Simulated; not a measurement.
**Ag: computed property card**

Ag:
```xyz
1
Lattice="0.0000 2.0009 2.0009 2.0009 0.0000 2.0009 2.0009 2.0009 0.0000" Properties=species:S:1:pos:R:3 pbc="T T T"
Ag     0.0000     0.0000     0.0000
```

Space group Fm-3m (No. 225), fcc (Cu type); conventional cell a = b = c = 4.0018 Å, α = β = γ = 90.00°.

Method: LDA (plane waves, PAW). Structure relaxed to zero pressure with the same functional. Other levels are named where they apply.

Cell and energy:

```yaml
volume_per_atom: 16.02 Å³
density: 11.18 g/cm³
```

Electronic structure:

```yaml
electronic_character: metallic (no gap)
Density of states at the Fermi level: 0.26 states/eV per atom (mean over ±0.08 eV)
```

Mechanics:

```yaml
Bulk modulus (Birch–Murnaghan fit): 1380 kbar
Pressure derivative B′: 5.7
Elastic constants (relaxed ions, GPa): C11 = 166, C12 = 124, C44 = 59.5
mechanical_stability: stable (all eigenvalues of C positive)
hill_bulk_and_shear_moduli: 138 and 39.2 GPa
Young's modulus: 108 GPa
Poisson's ratio: 0.37
debye_temperature_from_the_elastic_constants: 249 K
```

Measured values beside these (the calculation is for a static lattice, so differences also hold thermal and zero-point effects unless the basis says static lattice):

| quantity | measured | LDA | basis and source |
|---|---|---|---|
| a (Å) | 4.062 | 4.002 | static lattice; 0 K; static lattice: zero-point anharmonic expansion removed; as given in Daniel Mejia-Rodriguez, S. B. Trickey, Physical review. B. (2018), arXiv:1807.09216 |
| B₀ (GPa) | 110 | 138 | static lattice; 0 K; corrected for temperature and zero-point phonon effects; as given in H. Levämäki, M. P. J. Punkkinen, K. Kokko et al., Physical Review B (2014), arXiv:1402.3671 |
| C11 (GPa) | 131 | 166 | 0 K or low temperature; 0 K; low-temperature values given for 0 K; zero-point effects included; as given in Changle Li, Song Lu, Levente Vitos, Scripta Materialia (2021), arXiv:2102.01972 |
| C12 (GPa) | 97.3 | 124 | 0 K or low temperature; 0 K; low-temperature values given for 0 K; zero-point effects included; as given in Changle Li, Song Lu, Levente Vitos, Scripta Materialia (2021), arXiv:2102.01972 |
| C44 (GPa) | 51.1 | 59.5 | 0 K or low temperature; 0 K; low-temperature values given for 0 K; zero-point effects included; as given in Changle Li, Song Lu, Levente Vitos, Scripta Materialia (2021), arXiv:2102.01972 |

The cell keeps a stress of up to 0.2 GPa. Symmetry was held in the LDA relaxation. No spin polarisation was allowed. As this level gives no gap, shear constants depend on the k-mesh and smearing (Fermi–Dirac, 0.1 eV here). Scalar-relativistic: spin–orbit coupling is off unless named, which matters more the heavier the elements.

Potentials: the later of the program's two PAW sets.
